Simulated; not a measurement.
# BNH₃ (doublet): PBE, revPBE, r2SCAN, PBE0, B3LYP, wB97M-V over vertical spin and charge gaps and displaced geometries, cc-pVDZ

How well do these functionals follow the top wave-function level for BNH₃ (doublet) over vertical spin and charge gaps and displaced geometries?

Method: cc-pVDZ, all electrons in the functionals; program: unnamed code, Gaussian basis.

The runs, in order: PBE, revPBE, r2SCAN, PBE0, B3LYP, wB97M-V, at charge 0, doublet; charge 0, quartet; charge 1, singlet; charge 1, triplet; displaced geometry v1; displaced geometry v2 (not every functional at every point).

22 further runs of the same task are left out: 1 for a known fault of the program, 8 that didn't finish, 13 set aside as unsound or not needed.

**1. The geometry**

The geometry is a PBE0/def2-TZVP stationary point (not a proven minimum).

5 atoms, charge 0, spin multiplicity 2.

Atoms are counted from 1 here; the program's logs count them from 0.

Bond lengths: B1–N2 1.374 Å, B1–H3 1.195 Å, N2–H4 1.011 Å, N2–H5 1.007 Å. Angles: N2–B1–H3 125.1°, B1–N2–H4 123.7°, B1–N2–H5 123.2°, H4–N2–H5 113.1°.

Coordinates:

```xyz
5
BH3N
B     0.0000   -0.1798    0.7865
N     0.0000    0.0674   -0.5650
H     0.0000    0.6578    1.6392
H     0.0000    0.9957   -0.9652
H     0.0000   -0.6620   -1.2589
```

No dispersion term is added; wB97M-V holds VV10 nonlocal correlation. B3LYP takes the VWN-RPA correlation.

The geometry shown and the zero of energy belong to the point charge 0, doublet. The yardstick, UCCSDT(Q), and other wave-function levels (R restricted, U unrestricted, valence and pair active spaces) come from earlier runs.

**2. PBE, charge 0, doublet**

File in.yaml:

```yaml
crystal:
  periodic: [false, false, false]
  atoms:
    - {symbol: B, position_ang: [0.000000, -0.179775, 0.786527]}
    - {symbol: N, position_ang: [0.000000, 0.067403, -0.564987]}
    - {symbol: H, position_ang: [0.000000, 0.657847, 1.639246]}
    - {symbol: H, position_ang: [0.000000, 0.995722, -0.965199]}
    - {symbol: H, position_ang: [0.000000, -0.661987, -1.258945]}
basis:
  gaussian: {orbitals: cc-pVDZ}
magnetization: {spin_polarized: true, initial_magnetization: 1}
hamiltonian: {xc: {name: PBE}}
output: {orbitals: {seedname: orbitals}}
```

The run is started by

```bash
$ dft run in.yaml --threads 1 --pin off --events-out ev --progress --plain --max-ram 2393MiB
```

The program printed:

```text
Functional definition: PBE
  name "PBE"
  cite "Perdew, Burke & Ernzerhof, Phys. Rev. Lett. 77, 3865 (1996) doi:10.1103/PhysRevLett.77.3865"
  parent pbe
  parameter kappa = 0.804
  parameter beta = 0.06672455060314922
  exchange = pbe_x(kappa = kappa, mu = beta*pi^2/3)
  correlation = pbe_c(beta = beta)
526 factors; their error is unknown
mean field evaluation 1: about -2204.7606 eV, gradient 3.8e1 eV
mean field evaluation 2: about -2186.3926 eV, gradient 6.9e1 eV
mean field evaluation 4: about -2210.8393 eV, gradient 3.2e0 eV
mean field evaluation 8: about -2210.8812 eV, gradient 2.0e-2 eV
mean field -2210.88119491 eV, -81.2483853238 hartree, gradient 7.3e-5 eV, S^2 0.753348; 0 other end points of the search recorded, 0 dependent functions left out
reference -2210.88122343 eV, -81.2483863718 hartree; 8, 7 occupied and 35, 36 virtual orbitals, 526 factors
Total energy: -2210.88122343 eV, -81.2483863718 hartree
```

Wall time 0.75 s (1 thread of Arm Neoverse V1, shared host).

From the report: ⟨S²⟩ of the determinant 0.753 (pure doublet: 0.75).

**3. PBE, charge 0, quartet**

in.yaml, as its differences from that of step 2:

```diff
@@ -10,3 +10,3 @@
   gaussian: {orbitals: cc-pVDZ}
-magnetization: {spin_polarized: true, initial_magnetization: 1}
+magnetization: {spin_polarized: true, initial_magnetization: 3}
 hamiltonian: {xc: {name: PBE}}
```

Same command.

The program printed, shortened:

```text
Functional definition: PBE
  name "PBE"
  cite "Perdew, Burke & Ernzerhof, Phys. Rev. Lett. 77, 3865 (1996) doi:10.1103/PhysRevLett.77.3865"
  parent pbe
[...]
526 factors; their error is unknown
[...]
mean field -2204.50638107 eV, -81.0141152361 hartree, gradient 9.6e-6 eV, S^2 3.754744; 14 other end points of the search recorded, 0 dependent functions left out
reference -2204.50641046 eV, -81.0141163161 hartree; 9, 6 occupied and 34, 37 virtual orbitals, 526 factors
Total energy: -2204.50641046 eV, -81.0141163161 hartree
```

Run time: 5.5 s. Hardware: 1 thread of Arm Neoverse V1, shared host.

From the report: ⟨S²⟩ of the determinant 3.755 (pure quartet: 3.75).

From charge 0, doublet: +615.1 kJ/mol.

**4. PBE, charge 1, singlet**

in.yaml, as its differences from that of step 3:

```diff
@@ -10,3 +10,3 @@
   gaussian: {orbitals: cc-pVDZ}
-magnetization: {spin_polarized: true, initial_magnetization: 3}
+total_charge: 1
 hamiltonian: {xc: {name: PBE}}
```

Same command.

The program printed, shortened:

```text
Functional definition: PBE
  name "PBE"
  cite "Perdew, Burke & Ernzerhof, Phys. Rev. Lett. 77, 3865 (1996) doi:10.1103/PhysRevLett.77.3865"
  parent pbe
[...]
526 factors; their error is unknown
[...]
mean field -2202.86723098 eV, -80.9538775815 hartree, gradient 3.5e-5 eV, S^2 0.000000; 0 other end points of the search recorded, 0 dependent functions left out
reference -2202.86725748 eV, -80.9538785554 hartree; 7, 7 occupied and 36, 36 virtual orbitals, 526 factors
Total energy: -2202.86725748 eV, -80.9538785554 hartree
```

Wall time 0.45 s (1 thread of Arm Neoverse V1, shared host).

From charge 0, doublet: +773.2 kJ/mol.

**5. PBE, charge 1, triplet**

in.yaml, as its differences from that of step 4:

```diff
@@ -11,2 +11,3 @@
 total_charge: 1
+magnetization: {spin_polarized: true, initial_magnetization: 2}
 hamiltonian: {xc: {name: PBE}}
```

Same command.

The program printed, shortened:

```text
Functional definition: PBE
  name "PBE"
  cite "Perdew, Burke & Ernzerhof, Phys. Rev. Lett. 77, 3865 (1996) doi:10.1103/PhysRevLett.77.3865"
  parent pbe
[...]
526 factors; their error is unknown
[...]
mean field -2199.27088742 eV, -80.8217143932 hartree, gradient 5.3e-6 eV, S^2 2.002430; 7 other end points of the search recorded, 0 dependent functions left out
reference -2199.27091534 eV, -80.8217154192 hartree; 8, 6 occupied and 35, 37 virtual orbitals, 526 factors
Total energy: -2199.27091534 eV, -80.8217154192 hartree
```

It took 3.2 s on 1 thread of Arm Neoverse V1, shared host.

From the report: ⟨S²⟩ of the determinant 2.002 (pure triplet: 2.00).

From charge 0, doublet: +1120.2 kJ/mol.

**6. PBE, displaced geometry v1**

File in.yaml:

```yaml
crystal:
  periodic: [false, false, false]
  atoms:
    - {symbol: B, position_ang: [0.004276, -0.172380, 0.797684]}
    - {symbol: N, position_ang: [0.003443, 0.058656, -0.564983]}
    - {symbol: H, position_ang: [0.051407, 0.708410, 1.596636]}
    - {symbol: H, position_ang: [-0.051370, 0.983470, -0.978006]}
    - {symbol: H, position_ang: [-0.093754, -0.658059, -1.323242]}
basis:
  gaussian: {orbitals: cc-pVDZ}
magnetization: {spin_polarized: true, initial_magnetization: 1}
hamiltonian: {xc: {name: PBE}}
output: {orbitals: {seedname: orbitals}}
```

Same command.

The program printed, shortened:

```text
Functional definition: PBE
  name "PBE"
  cite "Perdew, Burke & Ernzerhof, Phys. Rev. Lett. 77, 3865 (1996) doi:10.1103/PhysRevLett.77.3865"
  parent pbe
[...]
526 factors; their error is unknown
[...]
mean field -2210.85709279 eV, -81.2474995872 hartree, gradient 2.2e-5 eV, S^2 0.753464; 0 other end points of the search recorded, 0 dependent functions left out
reference -2210.85712137 eV, -81.2475006375 hartree; 8, 7 occupied and 35, 36 virtual orbitals, 526 factors
Total energy: -2210.85712137 eV, -81.2475006375 hartree
```

Wall time 0.75 s (1 thread of Arm Neoverse V1, shared host).

From the report: ⟨S²⟩ of the determinant 0.753 (pure doublet: 0.75).

From charge 0, doublet: +2.3 kJ/mol.

**7. PBE, displaced geometry v2**

File in.yaml:

```yaml
crystal:
  periodic: [false, false, false]
  atoms:
    - {symbol: B, position_ang: [0.090245, -0.176681, 0.782730]}
    - {symbol: N, position_ang: [-0.074630, 0.078871, -0.557191]}
    - {symbol: H, position_ang: [0.001991, 0.636891, 1.638862]}
    - {symbol: H, position_ang: [0.085099, 0.919496, -0.947369]}
    - {symbol: H, position_ang: [-0.017959, -0.757346, -1.343998]}
basis:
  gaussian: {orbitals: cc-pVDZ}
magnetization: {spin_polarized: true, initial_magnetization: 1}
hamiltonian: {xc: {name: PBE}}
output: {orbitals: {seedname: orbitals}}
```

The command is unchanged.

The program printed, shortened:

```text
Functional definition: PBE
  name "PBE"
  cite "Perdew, Burke & Ernzerhof, Phys. Rev. Lett. 77, 3865 (1996) doi:10.1103/PhysRevLett.77.3865"
  parent pbe
[...]
526 factors; their error is unknown
[...]
mean field -2210.37482827 eV, -81.2297766931 hartree, gradient 2.1e-5 eV, S^2 0.753262; 0 other end points of the search recorded, 0 dependent functions left out
reference -2210.37485734 eV, -81.2297777613 hartree; 8, 7 occupied and 35, 36 virtual orbitals, 526 factors
Total energy: -2210.37485734 eV, -81.2297777613 hartree
```

It took 0.75 s on 1 thread of Arm Neoverse V1, shared host.

From the report: ⟨S²⟩ of the determinant 0.753 (pure doublet: 0.75).

From charge 0, doublet: +48.9 kJ/mol.

**8. revPBE, charge 0, doublet**

File in.yaml:

```yaml
crystal:
  periodic: [false, false, false]
  atoms:
    - {symbol: B, position_ang: [0.000000, -0.179775, 0.786527]}
    - {symbol: N, position_ang: [0.000000, 0.067403, -0.564987]}
    - {symbol: H, position_ang: [0.000000, 0.657847, 1.639246]}
    - {symbol: H, position_ang: [0.000000, 0.995722, -0.965199]}
    - {symbol: H, position_ang: [0.000000, -0.661987, -1.258945]}
basis:
  gaussian: {orbitals: cc-pVDZ}
magnetization: {spin_polarized: true, initial_magnetization: 1}
hamiltonian: {xc: {name: revPBE}}
```

Launched as before.

The program printed, shortened:

```text
Functional definition: revPBE
  name "revPBE"
  cite "Zhang & Yang, Phys. Rev. Lett. 80, 890 (1998) doi:10.1103/PhysRevLett.80.890"
  cite "Perdew, Burke & Ernzerhof, Phys. Rev. Lett. 77, 3865 (1996) doi:10.1103/PhysRevLett.77.3865"
[...]
526 factors; their error is unknown
[...]
mean field -2213.40575482 eV, -81.3411611892 hartree, gradient 7.7e-5 eV, S^2 0.753642; 0 other end points of the search recorded, 0 dependent functions left out
reference -2213.40579033 eV, -81.3411624944 hartree; 8, 7 occupied and 35, 36 virtual orbitals, 526 factors
Total energy: -2213.40579033 eV, -81.3411624944 hartree
```

Run time: 0.84 s. Hardware: 1 thread of Arm Neoverse V1, shared host.

From the report: ⟨S²⟩ of the determinant 0.754 (pure doublet: 0.75).

**9. revPBE, charge 1, singlet**

in.yaml, as its differences from that of step 8:

```diff
@@ -10,3 +10,3 @@
   gaussian: {orbitals: cc-pVDZ}
-magnetization: {spin_polarized: true, initial_magnetization: 1}
+total_charge: 1
 hamiltonian: {xc: {name: revPBE}}
```

The command is unchanged.

The program printed, shortened:

```text
Functional definition: revPBE
  name "revPBE"
  cite "Zhang & Yang, Phys. Rev. Lett. 80, 890 (1998) doi:10.1103/PhysRevLett.80.890"
  cite "Perdew, Burke & Ernzerhof, Phys. Rev. Lett. 77, 3865 (1996) doi:10.1103/PhysRevLett.77.3865"
[...]
526 factors; their error is unknown
[...]
mean field -2205.40684969 eV, -81.0472068475 hartree, gradient 3.3e-5 eV, S^2 0.000000; 0 other end points of the search recorded, 0 dependent functions left out
reference -2205.40688265 eV, -81.0472080589 hartree; 7, 7 occupied and 36, 36 virtual orbitals, 526 factors
Total energy: -2205.40688265 eV, -81.0472080589 hartree
```

Wall time 0.45 s (1 thread of Arm Neoverse V1, shared host).

From charge 0, doublet: +771.8 kJ/mol.

**10. r2SCAN, charge 0, doublet**

in.yaml, as its differences from that of step 9:

```diff
@@ -10,3 +10,4 @@
   gaussian: {orbitals: cc-pVDZ}
-total_charge: 1
-hamiltonian: {xc: {name: revPBE}}
+magnetization: {spin_polarized: true, initial_magnetization: 1}
+hamiltonian: {xc: {name: r2SCAN}}
+output: {forces: true}
```

Same command.

The program printed:

```text
Functional definition: r2SCAN
  name "r2SCAN"
  cite "Furness, Kaplan, Ning, Perdew & Sun, J. Phys. Chem. Lett. 11, 8208 (2020) doi:10.1021/acs.jpclett.0c02405"
  cite "Furness, Kaplan, Ning, Perdew & Sun, J. Phys. Chem. Lett. 11, 9248 (2020) doi:10.1021/acs.jpclett.0c03077"
  parent r2scan
  parameter k0 = 0.174
  parameter k1 = 0.065
  parameter a1 = 4.9479
  exchange = r2scan_x(k0 = k0, k1 = k1, a1 = a1)
  correlation = r2scan_c
526 factors; their error is unknown
mean field evaluation 1: about -2207.7249 eV, gradient 3.5e1 eV
mean field evaluation 2: about -2197.3998 eV, gradient 5.7e1 eV
mean field evaluation 4: about -2212.7497 eV, gradient 1.8e0 eV
mean field evaluation 8: about -2212.7489 eV, gradient 2.2e-2 eV
mean field evaluation 16: about -2212.7489 eV, gradient 1.4e-5 eV
mean field -2212.74886508 eV, -81.3170209366 hartree, gradient 1.4e-5 eV, S^2 0.754380; 0 other end points of the search recorded, 0 dependent functions left out
the calculation of the forces begins
reference -2212.74887429 eV, -81.3170212752 hartree; 8, 7 occupied and 35, 36 virtual orbitals, 526 factors
Total energy: -2212.74887429 eV, -81.3170212752 hartree
Atom 0 at     0.000000    -0.179775     0.786527 Å, force     0.000000    -0.283645     0.126199 eV/Å
Atom 1 at     0.000000     0.067403    -0.564987 Å, force    -0.000000    -0.023550     0.133474 eV/Å
Atom 2 at     0.000000     0.657847     1.639246 Å, force    -0.000000     0.211207     0.189535 eV/Å
Atom 3 at     0.000000     0.995722    -0.965199 Å, force     0.000000     0.332294    -0.178055 eV/Å
Atom 4 at     0.000000    -0.661987    -1.258945 Å, force     0.000000    -0.236306    -0.271151 eV/Å
Dipole moment:    -0.000000     0.162025    -0.484656 e Å
```

Run time: 1.9 s. Hardware: 1 thread of Arm Neoverse V1, shared host.

From the report: ⟨S²⟩ of the determinant 0.754 (pure doublet: 0.75).

**11. r2SCAN, charge 0, quartet**

in.yaml, as its differences from that of step 10:

```diff
@@ -10,4 +10,3 @@
   gaussian: {orbitals: cc-pVDZ}
-magnetization: {spin_polarized: true, initial_magnetization: 1}
+magnetization: {spin_polarized: true, initial_magnetization: 3}
 hamiltonian: {xc: {name: r2SCAN}}
-output: {forces: true}
```

Launched as before.

The program printed, shortened:

```text
Functional definition: r2SCAN
  name "r2SCAN"
  cite "Furness, Kaplan, Ning, Perdew & Sun, J. Phys. Chem. Lett. 11, 8208 (2020) doi:10.1021/acs.jpclett.0c02405"
  cite "Furness, Kaplan, Ning, Perdew & Sun, J. Phys. Chem. Lett. 11, 9248 (2020) doi:10.1021/acs.jpclett.0c03077"
  parent r2scan
[...]
526 factors; their error is unknown
[...]
mean field -2206.59911740 eV, -81.0910218777 hartree, gradient 3.2e-5 eV, S^2 3.759445; 10 other end points of the search recorded, 0 dependent functions left out
reference -2206.59912666 eV, -81.0910222182 hartree; 9, 6 occupied and 34, 37 virtual orbitals, 526 factors
Total energy: -2206.59912666 eV, -81.0910222182 hartree
```

It took 7.5 s on 1 thread of Arm Neoverse V1, shared host.

From the report: ⟨S²⟩ of the determinant 3.759 (pure quartet: 3.75).

From charge 0, doublet: +593.4 kJ/mol.

**12. r2SCAN, charge 1, singlet**

in.yaml, as its differences from that of step 11:

```diff
@@ -10,3 +10,4 @@
   gaussian: {orbitals: cc-pVDZ}
-magnetization: {spin_polarized: true, initial_magnetization: 3}
+total_charge: 1
 hamiltonian: {xc: {name: r2SCAN}}
+output: {forces: true}
```

Launched as before.

The program printed, shortened:

```text
Functional definition: r2SCAN
  name "r2SCAN"
  cite "Furness, Kaplan, Ning, Perdew & Sun, J. Phys. Chem. Lett. 11, 8208 (2020) doi:10.1021/acs.jpclett.0c02405"
  cite "Furness, Kaplan, Ning, Perdew & Sun, J. Phys. Chem. Lett. 11, 9248 (2020) doi:10.1021/acs.jpclett.0c03077"
  parent r2scan
[...]
526 factors; their error is unknown
[...]
Atom 1 at     0.000000     0.067403    -0.564987 Å, force    -0.000000    -2.844419     2.805669 eV/Å
Atom 2 at     0.000000     0.657847     1.639246 Å, force    -0.000000    -1.294652     1.347741 eV/Å
Atom 3 at     0.000000     0.995722    -0.965199 Å, force     0.000000     0.822780     0.086292 eV/Å
Atom 4 at     0.000000    -0.661987    -1.258945 Å, force     0.000000    -0.497397    -0.814145 eV/Å
Dipole moment:    -0.000000    -0.174602     0.143652 e Å
```

Wall time 1.3 s (1 thread of Arm Neoverse V1, shared host).

From charge 0, doublet: +788.5 kJ/mol.

**13. r2SCAN, charge 1, triplet**

in.yaml, as its differences from that of step 12:

```diff
@@ -11,3 +11,3 @@
 total_charge: 1
+magnetization: {spin_polarized: true, initial_magnetization: 2}
 hamiltonian: {xc: {name: r2SCAN}}
-output: {forces: true}
```

Same command.

The program printed, shortened:

```text
Functional definition: r2SCAN
  name "r2SCAN"
  cite "Furness, Kaplan, Ning, Perdew & Sun, J. Phys. Chem. Lett. 11, 8208 (2020) doi:10.1021/acs.jpclett.0c02405"
  cite "Furness, Kaplan, Ning, Perdew & Sun, J. Phys. Chem. Lett. 11, 9248 (2020) doi:10.1021/acs.jpclett.0c03077"
  parent r2scan
[...]
526 factors; their error is unknown
[...]
mean field -2201.31459105 eV, -80.8968191163 hartree, gradient 3.1e-5 eV, S^2 2.004191; 4 other end points of the search recorded, 0 dependent functions left out
reference -2201.31460015 eV, -80.8968194508 hartree; 8, 6 occupied and 35, 37 virtual orbitals, 526 factors
Total energy: -2201.31460015 eV, -80.8968194508 hartree
```

Run time: 3.9 s. Hardware: 1 thread of Arm Neoverse V1, shared host.

From the report: ⟨S²⟩ of the determinant 2.004 (pure triplet: 2.00).

From charge 0, doublet: +1103.2 kJ/mol.

**14. r2SCAN, displaced geometry v1**

File in.yaml:

```yaml
crystal:
  periodic: [false, false, false]
  atoms:
    - {symbol: B, position_ang: [0.004276, -0.172380, 0.797684]}
    - {symbol: N, position_ang: [0.003443, 0.058656, -0.564983]}
    - {symbol: H, position_ang: [0.051407, 0.708410, 1.596636]}
    - {symbol: H, position_ang: [-0.051370, 0.983470, -0.978006]}
    - {symbol: H, position_ang: [-0.093754, -0.658059, -1.323242]}
basis:
  gaussian: {orbitals: cc-pVDZ}
magnetization: {spin_polarized: true, initial_magnetization: 1}
hamiltonian: {xc: {name: r2SCAN}}
```

Same command.

The program printed, shortened:

```text
Functional definition: r2SCAN
  name "r2SCAN"
  cite "Furness, Kaplan, Ning, Perdew & Sun, J. Phys. Chem. Lett. 11, 8208 (2020) doi:10.1021/acs.jpclett.0c02405"
  cite "Furness, Kaplan, Ning, Perdew & Sun, J. Phys. Chem. Lett. 11, 9248 (2020) doi:10.1021/acs.jpclett.0c03077"
  parent r2scan
[...]
526 factors; their error is unknown
[...]
mean field -2212.71041107 eV, -81.3156077780 hartree, gradient 2.7e-5 eV, S^2 0.754527; 0 other end points of the search recorded, 0 dependent functions left out
reference -2212.71042029 eV, -81.3156081168 hartree; 8, 7 occupied and 35, 36 virtual orbitals, 526 factors
Total energy: -2212.71042029 eV, -81.3156081168 hartree
```

Run time: 1.7 s. Hardware: 1 thread of Arm Neoverse V1, shared host.

From the report: ⟨S²⟩ of the determinant 0.755 (pure doublet: 0.75).

From charge 0, doublet: +3.7 kJ/mol.

**15. r2SCAN, displaced geometry v2**

File in.yaml:

```yaml
crystal:
  periodic: [false, false, false]
  atoms:
    - {symbol: B, position_ang: [0.090245, -0.176681, 0.782730]}
    - {symbol: N, position_ang: [-0.074630, 0.078871, -0.557191]}
    - {symbol: H, position_ang: [0.001991, 0.636891, 1.638862]}
    - {symbol: H, position_ang: [0.085099, 0.919496, -0.947369]}
    - {symbol: H, position_ang: [-0.017959, -0.757346, -1.343998]}
basis:
  gaussian: {orbitals: cc-pVDZ}
magnetization: {spin_polarized: true, initial_magnetization: 1}
hamiltonian: {xc: {name: r2SCAN}}
```

Same command.

The program printed, shortened:

```text
Functional definition: r2SCAN
  name "r2SCAN"
  cite "Furness, Kaplan, Ning, Perdew & Sun, J. Phys. Chem. Lett. 11, 8208 (2020) doi:10.1021/acs.jpclett.0c02405"
  cite "Furness, Kaplan, Ning, Perdew & Sun, J. Phys. Chem. Lett. 11, 9248 (2020) doi:10.1021/acs.jpclett.0c03077"
  parent r2scan
[...]
526 factors; their error is unknown
[...]
mean field -2212.21737149 eV, -81.2974889073 hartree, gradient 3.8e-5 eV, S^2 0.754236; 0 other end points of the search recorded, 0 dependent functions left out
reference -2212.21738070 eV, -81.2974892460 hartree; 8, 7 occupied and 35, 36 virtual orbitals, 526 factors
Total energy: -2212.21738070 eV, -81.2974892460 hartree
```

Wall time 1.7 s (1 thread of Arm Neoverse V1, shared host).

From the report: ⟨S²⟩ of the determinant 0.754 (pure doublet: 0.75).

From charge 0, doublet: +51.3 kJ/mol.

**16. PBE0, charge 0, doublet**

File in.yaml:

```yaml
crystal:
  periodic: [false, false, false]
  atoms:
    - {symbol: B, position_ang: [0.000000, -0.179775, 0.786527]}
    - {symbol: N, position_ang: [0.000000, 0.067403, -0.564987]}
    - {symbol: H, position_ang: [0.000000, 0.657847, 1.639246]}
    - {symbol: H, position_ang: [0.000000, 0.995722, -0.965199]}
    - {symbol: H, position_ang: [0.000000, -0.661987, -1.258945]}
basis:
  gaussian: {orbitals: cc-pVDZ}
magnetization: {spin_polarized: true, initial_magnetization: 1}
hamiltonian: {xc: {name: PBE0}}
output: {forces: true, orbitals: {seedname: orbitals}}
```

The command is unchanged.

The program printed:

```text
Functional definition: PBE0
  name "PBE0"
  cite "Adamo & Barone, J. Chem. Phys. 110, 6158 (1999) doi:10.1063/1.478522"
  cite "Perdew, Burke & Ernzerhof, Phys. Rev. Lett. 77, 3865 (1996) doi:10.1103/PhysRevLett.77.3865"
  parent pbe
  parameter a = 0.25
  parameter kappa = 0.804
  parameter beta = 0.06672455060314922
  exchange = (1 - a)*pbe_x(kappa = kappa, mu = beta*pi^2/3) + a*exact_x
  correlation = pbe_c(beta = beta)
396 factors; integrals over basis functions are off by at most 1.3e-3 eV
mean field evaluation 1: about -2207.3118 eV, gradient 3.1e1 eV
mean field evaluation 2: about -2203.3847 eV, gradient 4.2e1 eV
mean field evaluation 4: about -2211.2638 eV, gradient 9.5e-1 eV
mean field evaluation 8: about -2211.2690 eV, gradient 1.8e-2 eV
mean field -2211.26902327 eV, -81.2626377532 hartree, gradient 4.6e-5 eV, S^2 0.753531; 0 other end points of the search recorded, 0 dependent functions left out
the calculation of the forces begins
reference -2211.26904469 eV, -81.2626385405 hartree; 8, 7 occupied and 35, 36 virtual orbitals, 396 factors
Total energy: -2211.26904469 eV, -81.2626385405 hartree
Atom 0 at     0.000000    -0.179775     0.786527 Å, force     0.000000    -0.237215    -0.027322 eV/Å
Atom 1 at     0.000000     0.067403    -0.564987 Å, force    -0.000000    -0.018485     0.132433 eV/Å
Atom 2 at     0.000000     0.657847     1.639246 Å, force    -0.000000     0.204609     0.203228 eV/Å
Atom 3 at     0.000000     0.995722    -0.965199 Å, force     0.000000     0.253705    -0.109897 eV/Å
Atom 4 at     0.000000    -0.661987    -1.258945 Å, force     0.000000    -0.202614    -0.198441 eV/Å
Dipole moment:    -0.000000     0.167961    -0.481823 e Å
```

Wall time 1 s (1 thread of Arm Neoverse V1, shared host).

From the report: ⟨S²⟩ of the determinant 0.754 (pure doublet: 0.75).

(Continued in part 2 of 3.)
